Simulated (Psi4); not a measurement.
# DSD-PBEP86/def2-TZVPP (density fitting for correlation) run of SO2 (sulfur dioxide)

Aim: the vertical ionisation energy of SO2 (sulfur dioxide) at DSD-PBEP86/def2-TZVPP (density fitting for correlation), from 2 runs. 

Program for the calculation: Psi4 1.11.

9 further runs of the same task are left out: 8 that didn't finish, 1 set aside as unsound or not needed.

**Measured values to compare with.**

NIST CCCBDB quotes, for the gas: vertical ionisation energy 12.5 eV.

The results are compared with them further down.

## 1. Starting point

The species is SO2 (3 atoms), meant as a singlet with charge 0. As SMILES, `O=S=O`. The shape is that of a PBE0-D4/def2-TZVP optimisation.

Bond lengths: O1–S2 1.431 Å, S2–O3 1.431 Å. Angles: O1–S2–O3 118.9°.

## 2. The energy at DSD-PBEP86/def2-TZVPP (density fitting for correlation)

job.json reads:

```json
{
 "schema_name": "qcschema_input",
 "schema_version": 1,
 "molecule": {
  "schema_name": "qcschema_molecule",
  "schema_version": 2,
  "symbols": ["O", "S", "O"],
  "geometry": [-1.84138693, 1.2205741, -0.86834805, 0.50931899, 0.67535032, 0.35298194, 1.33206795, -1.89592443, 0.51536611],
  "molecular_charge": 0,
  "molecular_multiplicity": 1,
  "fix_symmetry": "c1",
  "fix_com": true,
  "fix_orientation": true
 },
 "driver": "energy",
 "model": {
  "method": "dsd-pbep86",
  "basis": "def2-TZVPP"
 },
 "keywords": {
  "puream": true,
  "e_convergence": 1e-09,
  "d_convergence": 1e-08,
  "scf_type": "pk",
  "dft_radial_points": 99,
  "dft_spherical_points": 590,
  "num_frozen_docc": 7
 }
}
```

Run with:

```console
psi4 --qcschema job.json -n 1 --memory 2200MB
```

stdout:

```text
[...]
  Running in c1 symmetry.
[...]
  Nuclear repulsion =  108.393821819493866
[...]
  Multiplicity = 1
[...]
  Nalpha       = 16
  Nbeta        = 16
[...]
    Number of basis functions: 104
[...]
   @RKS iter   1:  -547.70636804308117   -6.92004e-02   6.06061e-03 ADIIS/DIIS
[...]
   @RKS iter  11:  -547.85114156899010   -6.93490e-12   6.19721e-09 DIIS
[...]
    Orbital Energies [Eh]
    ---------------------
    Doubly Occupied:
       1A    -91.071690     2A    -20.122270     3A    -20.122242
       4A     -8.785690     5A     -6.562024     6A     -6.560713
       7A     -6.558014     8A     -1.387042     9A     -1.286649
      10A     -0.792861    11A     -0.633633    12A     -0.629689
      13A     -0.612503    14A     -0.485087    15A     -0.477934
      16A     -0.444832
[...]
  @RKS Final Energy:  -547.85114156899010
   => Energetics <=
    Nuclear Repulsion Energy =            108.3938218194938656
    One-Electron Energy =                -970.7648499119450207
    Two-Electron Energy =                 326.6942653278370017
    DFT Exchange-Correlation Energy =     -12.1743788043759729
    Empirical Dispersion Energy =           0.0000000000000000
    VV10 Nonlocal Energy =                  0.0000000000000000
    Total Energy =                       -547.8511415689901014
[...]
 Multipole Moments:
 ------------------------------------------------------------------------------------
     Multipole            Electronic (a.u.)      Nuclear  (a.u.)        Total (a.u.)
 ------------------------------------------------------------------------------------
 L = 1.  Multiply by 2.5417464519 to convert [e a0] to [Debye]
 Dipole X            :         -3.6442771            4.0745520            0.4302749
 Dipole Y            :         -4.8322625            5.4028025            0.5705400
 Dipole Z            :         -2.5256547            2.8238555            0.2982008
 Magnitude           :                                                    0.7743230
[...]
```

The result, in JSON:

```text
{
 "driver": "energy",
 "model": {
  "method": "dsd-pbep86",
  "basis": "def2-TZVPP"
 },
 "success": true,
 "return_result": -548.1978318479264,
 "properties": {
  "calcinfo_nbasis": 104,
  "calcinfo_nmo": 104,
  "calcinfo_nalpha": 16,
  "calcinfo_nbeta": 16,
  "calcinfo_natom": 3,
  "nuclear_repulsion_energy": 108.39382181949387,
  "return_energy": -548.1978318479264,
  "scf_one_electron_energy": -970.764849911945,
  "scf_two_electron_energy": 326.694265327837,
  "scf_xc_energy": -12.174378804375973,
  "scf_dipole_moment": [0.43027494834150115, 0.5705399676532021, 0.29820081820987143],
  "scf_total_energy": -547.8511415689901,
  "scf_iterations": 11
 }
}
```

Run time: 16 s. Hardware: 1 thread of Intel Xeon at 2.50GHz (Skylake/Cascade Lake), shared host; peak memory 0.85 GiB.

## 3. The doublet cation, same level

job.in reads:

```
memory 2.2 GB

molecule {
  1 2
  O     -1.84138693     1.22057410    -0.86834805
  S      0.50931899     0.67535032     0.35298194
  O      1.33206795    -1.89592443     0.51536611
  units bohr
  symmetry c1
  no_reorient
  no_com
}

set basis def2-TZVPP
set reference uks
set puream true
set e_convergence 1e-09
set d_convergence 1e-08
set scf_type pk
set dft_radial_points 99
set dft_spherical_points 590
set num_frozen_docc 7
set maxiter 100

result, w = energy('dsd-pbep86', return_wfn=True)
print_variables()
```

Run with:

```console
psi4 job.in job.out -n 1
```

job.out:

```text
[...]
  Running in c1 symmetry.
[...]
  Nuclear repulsion =  108.393821819493866
[...]
  Multiplicity = 2
[...]
  Nalpha       = 16
  Nbeta        = 15
[...]
    Number of basis functions: 104
[...]
   @UKS iter   1:  -547.20768771264738    4.29480e-01   6.03949e-03 DIIS/ADIIS
[...]
   @UKS iter  17:  -547.39869796058110   -2.50111e-12   6.39893e-09 DIIS
[...]
   @S^2 Observed:                7.934376851E-01
[...]
    Orbital Energies [Eh]
    ---------------------
    Alpha Occupied:
       1A    -91.431435     2A    -20.497308     3A    -20.497278
       4A     -9.145048     5A     -6.921842     6A     -6.920074
       7A     -6.916402     8A     -1.743823     9A     -1.649539
      10A     -1.145014    11A     -0.992140    12A     -0.971885
      13A     -0.941378    14A     -0.836568    15A     -0.824494
      16A     -0.818631
    Alpha Virtual:
      17A     -0.364213    18A     -0.157878    19A     -0.141851
      20A      0.049721    21A      0.057482    22A      0.117250
      23A      0.136041    24A      0.147440    25A      0.165973
[...]
  @UKS Final Energy:  -547.39869796058110
   => Energetics <=
    Nuclear Repulsion Energy =            108.3938218194938656
    One-Electron Energy =                -959.7622674669742082
    Two-Electron Energy =                 316.0253818957000931
    DFT Exchange-Correlation Energy =     -12.0556342088008108
    Empirical Dispersion Energy =           0.0000000000000000
    VV10 Nonlocal Energy =                  0.0000000000000000
    Total Energy =                       -547.3986979605811030
[...]
 Multipole Moments:
 ------------------------------------------------------------------------------------
     Multipole            Electronic (a.u.)      Nuclear  (a.u.)        Total (a.u.)
 ------------------------------------------------------------------------------------
 L = 1.  Multiply by 2.5417464519 to convert [e a0] to [Debye]
 Dipole X            :         -3.5150527            4.0745520            0.5594993
 Dipole Y            :         -4.6609319            5.4028025            0.7418706
 Dipole Z            :         -2.4360983            2.8238555            0.3877572
 Magnitude           :                                                    1.0068601
[...]
```

Wall time 27 s (1 thread of Intel Xeon at 2.50GHz (Skylake/Cascade Lake), shared host); peak memory 0.85 GiB.

## 4. What came out

At DSD-PBEP86/def2-TZVPP (density fitting for correlation), 7 core orbitals frozen:

| quantity | value |
| --- | --- |
| singlet SO2: total energy | -548.19783 Eh |
| singlet SO2: HOMO energy (SCF part's orbitals) | -12.10 eV |
| singlet SO2: LUMO energy (SCF part's orbitals) | -1.11 eV |
| singlet SO2: HOMO–LUMO gap (SCF part's orbitals) | 11.00 eV |
| doublet cation: total energy | -547.74181 Eh |
| doublet cation: HOMO energy (SCF part's orbitals) (highest over α and β) | -20.67 eV |
| doublet cation: LUMO energy (SCF part's orbitals) (lowest over α and β) | -12.51 eV |
| doublet cation: ⟨S²⟩ | 0.793 |
| vertical ionisation energy (to the doublet cation) | 12.409 eV |

In words: The vertical ionisation energy comes to 12.41 eV (1197 kJ/mol). The negative HOMO energy of the first species, 12.10 eV, lies 0.30 eV below that difference. The measured vertical value is 12.50 eV (NIST CCCBDB): this level is 0.09 eV (0.7 %) too low.
